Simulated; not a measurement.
Q: NaF (rock salt, space group No. 225) is relaxed with PBE in a plane-wave PAW code. What lattice parameters of the conventional cell result?

A: a = 4.701 Å.

Q: Is it a metal or does it have a gap at this level?

A: A gap of 6.09 eV, direct.

Measured, for comparison: gap (eV) 11.70 [temperature not stated; as given in David Koller, Peter Blaha, Fabien Tran, Journal of Physics Condensed Matter (2013), arXiv:1304.4470] against 6.09; a (Å) 4.582 [static lattice; 0 K; as given in Daniel Mejia-Rodriguez, S. B. Trickey, Physical review. B. (2018), arXiv:1807.09216] against 4.701. The calculation is for a static lattice.

Space group Fm-3m (rock salt). The cell was relaxed with PBE under the symmetry of its start; phonons on a q-mesh show no instability.

Potentials: the later of the program's two PAW sets.
